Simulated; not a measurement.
We consider rock-salt BaSe, described by r²SCAN+SOC (PAW).

Run with plane-wave cutoff 560 eV, 10×10×10 k mesh, Fermi–Dirac smearing 0.01 eV, PAW data made under PBE.

A third-order Birch–Murnaghan fit to the energies gives V0 = 36.703 Å³/atom, B0 = 38.7 GPa, B′ = 4.4.

```tsv
V (Å³/atom)	P (GPa)
34.501	[?]
35.235	1.728
35.969	0.818
36.703	0.001
37.437	[?]
38.171	-1.390
38.905	-1.980
```

Task: Estimate the withheld pressures from this fit; the answers are the runs' own values.

Result: 
- 34.501, P (GPa): 2.744
- 37.437, P (GPa): -0.732

The formula P = (3/2) B0 (x^(7/3) − x^(5/3)) [1 + (3/4)(B′ − 4)(x^(2/3) − 1)] with x = V0/V meets the computed pressures within 0.01 GPa when these rounded values are put in.

Measured, for comparison: equilibrium volume per atom 35.85 Å³/atom (room temperature, not corrected to a static lattice; as tabulated in Lucero et al. (2012), arXiv:1111.4515). Computed (rounded) less measured: equilibrium volume per atom +2.4 %.

The computed numbers hold no vibrational or temperature effects.
